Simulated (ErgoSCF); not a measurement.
**UHF/aug-cc-pVTZ run of OH (SMILES [OH])**

What is the vertical doublet–quartet gap of OH at UHF/aug-cc-pVTZ? 

The calculation is run with ErgoSCF 3.8.

12 further runs of the same task are left out: 1 that didn't finish, 11 set aside as unsound or not needed.

**What is known from experiment.**

The best established values for the free radical concern the A ²Σ⁺–X ²Π transition. Comb-referenced laser-induced fluorescence on a cold molecular beam puts the v = 0 origin of A at 971954529.2 MHz for ¹⁶OH and at 973940524.8 MHz for ¹⁶OD, the latter with errors of 0.021 and 0.062 MHz [1]. These are origins of an effective Hamiltonian written in N². The stretch is softer in A than in X, so zero-point energy lowers the origin by roughly 280 cm⁻¹ in OH and 200 cm⁻¹ in OD relative to the difference between the potential minima.

For OD, a fit to earlier term values gives 32528.873 cm⁻¹, counted from the lowest X level [2]. This is about 42 cm⁻¹ above the beam value because the zero of energy differs.

The rotational constants of A (v = 0) are 508601.5809 ± 0.0053 MHz for OH and 271124.841 ± 0.013 MHz for OD [1]. For X (v = 0), a global fit from earlier work gives 555661.4693 and 296158.6891 MHz [1], while another set based on earlier data has 18.5504 and 9.8831 cm⁻¹ [2]. The two OH values differ by about 0.016 cm⁻¹, probably through the form of the Hamiltonian. The spin-orbit constant of X in OH, also from earlier data, is −139.0746 cm⁻¹ [2].

Hyperfine constants of A (v = 0) come from fits that join the beam lines to earlier splittings. For the proton, b_F is 772.077 ± 0.026 MHz and c is 161.732 ± 0.068 MHz; for the deuteron they are 118.468 ± 0.020 and 24.863 ± 0.056 MHz, with eQq₀ = 0.277 ± 0.026 MHz [1]. The ratios of H to D, near 6.5, are those expected from the nuclear moments.

The D ²Σ⁻ state was measured by vacuum-ultraviolet Fourier-transform absorption in discharges through water vapour and helium. Counted from the lowest X level, its v = 0 and v = 1 origins are 81798.3457 ± 0.0084 and 84361.745 ± 0.033 cm⁻¹ in OH, and 81904.8700 ± 0.0092 and 83813.5024 ± 0.0059 cm⁻¹ in OD [2]. The vibrational intervals are thus 2563.40 and 1908.63 cm⁻¹. In OD, B is 8.22893 ± 0.00045 cm⁻¹ for v = 0 and 8.0568 ± 0.0059 cm⁻¹ for v = 1 [2].

Matrix values are less direct. The OH stretch lies at 3548.5 cm⁻¹ in irradiated, carbon-doped solid argon at 10 K [4]. A harmonic frequency for the free radical should be roughly 190 cm⁻¹ higher, mostly through anharmonicity, with some 20 cm⁻¹ due to the matrix. In solid neon at 7 K, OH from photolysed trace water shows sharp lines at 308 and 283 nm [3], which match the 0–0 and 1–0 bands of A–X.

The most doubtful value for structural comparison is B = 15.201 ± 0.014 cm⁻¹ for D (v = 0) in OH, a locally perturbed level fitted with higher-order terms [2]. It is about two per cent below what mass scaling from OD gives.

Sources

[1] "Precision spectra of $A\, ^2\Sigma^+,v'=0 \leftarrow X\, ^2\Pi_{3/2},v''=0,J''=3/2$ transitions in $^{16}$OH and $^{16}$OD" (2018, arXiv:1805.10194)
[2] "High-resolution one-photon absorption spectroscopy of the $D\,{}^2\Sigma^- \leftarrow X\,{}^2\Pi$ system of radical OH and OD" (2017, arXiv:1709.02509)
[3] "Can neutral and ionized PAHs be carriers of the UV extinction bump and the diffuse interstellar bands?" (2011, arXiv:1108.2972)
[4] "Laboratory experiments on the low temperature formation of carbonaceous grains in the ISM" (2017, arXiv:1710.08445)

This is context; the session makes no direct comparison.

## 1. Starting point

The species is OH (2 atoms), meant as a doublet with charge 0. SMILES: `[OH]`. The shape is that of a PBE0-D4/def2-TZVP optimisation.

Bond lengths: O1–H2 0.973 Å.

## 2. The energy at UHF/aug-cc-pVTZ

Input file input.ego:

```
set_nthreads("env")
scf.output_mulliken_pop = 1
spin_polarization = 1
basis = "aug-cc-pVTZ"
charge = 0
scf.use_diagonalization = 1
scf.max_number_of_iterations = 120
tmpdir = "."
molecule_inline
O  0.78589930 -0.25161703 0.40544074
H  -0.78589930 0.25161703 -0.40544074
EOF
run "HF"
```

The basis set aug-cc-pVTZ is read from a file made from the Basis Set Exchange's data (not shown).

Launch:

```sh
$ ergo input.ego
```

Standard output:

```text
[...]
INSC SCF_general constructor, number of basis functions: 69
[...]
INSC Energy   1 =        -11.08654208692
[...]
INDE E_LUMO =          0.03096211004
[...]
INSC Energy  14 =        -75.42151449142  ( diff     -0.000000000006054 )
[...]
RESC CONVERGED after  14 iterations.
RESC FINAL ENERGY:        -75.42151449142
RESC FINAL <S2> =          0.75713040384
[...]
INSC SCF: dipole_moment_x [atomic units] =      -0.59313169
INSC SCF: dipole_moment_y [atomic units] =       0.18989969
INSC SCF: dipole_moment_z [atomic units] =      -0.30599308
[...]
```

Run time: 41 s. Hardware: 1 thread of Arm Neoverse N1, shared host; peak memory 0.26 GiB.

## 3. The quartet, same level

Input file run.inp:

```
set_nthreads("env")
molecule_inline Angstrom
O        0.415880      -0.133150       0.214550
H       -0.415880       0.133150      -0.214550
EOF
basis = "aug-cc-pVTZ"
scf.max_number_of_iterations = 120
tmpdir = "."
scf.output_mulliken_pop = 1
spin_polarization = 3
scf.use_diagonalization = 1
run "HF"
```

The basis set aug-cc-pVTZ is read from a file made from the Basis Set Exchange's data (not shown).

Launch:

```sh
$ ergo run.inp
```

Standard output:

```text
[...]
INSC SCF_general constructor, number of basis functions: 69
[...]
INSC Energy   1 =        -11.17450100688
[...]
INDE E_LUMO =         -0.06952590908
[...]
INSC Energy  14 =        -75.19506815673  ( diff     -0.000000000004093 )
[...]
RESC CONVERGED after  14 iterations.
RESC FINAL ENERGY:        -75.19506815673
RESC FINAL <S2> =          3.75955675933
[...]
INSC SCF: dipole_moment_x [atomic units] =       1.12241632
INSC SCF: dipole_moment_y [atomic units] =      -0.35935783
INSC SCF: dipole_moment_z [atomic units] =       0.57904786
[...]
```

It took 41 s on 1 thread of Arm Neoverse N1, shared host; peak memory 0.26 GiB.

## 4. Results

Level: UHF/aug-cc-pVTZ.

```
                                        quantity         value
                           doublet: total energy  -75.42151 Eh
                          doublet: dipole moment        1.76 D
                                   doublet: ⟨S²⟩         0.757
                           quartet: total energy  -75.19507 Eh
                          quartet: dipole moment        3.34 D
                                   quartet: ⟨S²⟩         3.760
vertical energy of the quartet above the doublet      6.162 eV
```

**Reading.** At this shape the quartet lies 6.16 eV (595 kJ/mol) above the doublet.
